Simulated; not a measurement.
## Phonon frequencies of one carbide, rock-salt NbC

Method: PBEsol (PAW). References are measured values at room or unstated temperature, uncorrected unless marked, so that the deviations hold thermal and zero-point effects besides the level's error. The table is a random draw of 6 from 7 values with such references, all of them modes of the same crystal, so the averages below speak for NbC and not for carbides as a class.

Values in cm⁻¹.

```csv
solid,reference,PBEsol,deviation (%)
rock-salt NbC (X TA),212,207,-2.4
rock-salt NbC (L LA),200,169,-15.5
rock-salt NbC (X LO),594,594,0.0
rock-salt NbC (X LA),244,242,-0.8
rock-salt NbC (L TA),133,119,-10.5
rock-salt NbC (L LO),640,660,+3.1
```

Over these 6 values the mean deviation is -4.3 %, the mean absolute deviation 5.4 % (median 2.7 %), and the worst case rock-salt NbC (L LA) at -15.5 %; the value is below the reference in 4 of 6 cases. Over all 7, from unrounded values, the mean deviation is -4.1 % and the mean absolute deviation 5.0 % (median 2.6 %).

Differences are worked out from the printed values.

Each level is taken at its own relaxed cell. The program's density-functional and Hartree–Fock values are scalar-relativistic unless marked +SOC, with PAW data made under PBE.

The program's run of this crystal has no spin polarisation.

Not in this set, of the carbides with a reference value in our tables and a result at some level: 8 for no value at PBEsol (not run, a failed fit, an unstable or unbound cell, or a value held back for tests). These can be a level's best or worst cases. Solids without a released value at any level aren't counted. Layered and molecular crystals are counted apart.

References as tabulated in Savrasov (1996), arXiv:cond-mat/9604125.

The program is a quantum-chemistry and plane-wave code.
